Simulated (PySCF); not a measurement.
For zinc-blende AlN (metastable phase), PBE in PySCF (GTH pseudopotentials, Gaussian basis; lattice constant and bulk modulus with a non-relativistic all-electron correction) gives:

* **lattice constant a**: 4.407 Å
* **bulk modulus B0**: 193 GPa
* **band gap at the measured cell**: 3.36 eV

### Question
What does PBE0 (PySCF, GTH pseudopotentials, Gaussian basis, no all-electron correction) give for the same quantities?

### Answer

- lattice constant a: 4.352 Å (drops by 1.2 %)
- bulk modulus: 210 GPa (goes up by 8.8 %)
- band gap at the measured cell: 5.38 eV (grows by 2.02 eV)

For comparison: band gap 5.34 eV (measured, temperature not stated, not corrected to a static lattice; as tabulated in Deguchi et al. (2016), arXiv:1512.06930).

Changes are worked out from the printed values. Those in lattice constant and bulk modulus also contain the all-electron correction, which only the PBE values have.

Unless a cell is named, each level is at its own relaxed cell (PBE 10.70, PBE0 10.30 Å³/atom).

Density-functional gaps are differences of (generalised) Kohn–Sham levels.
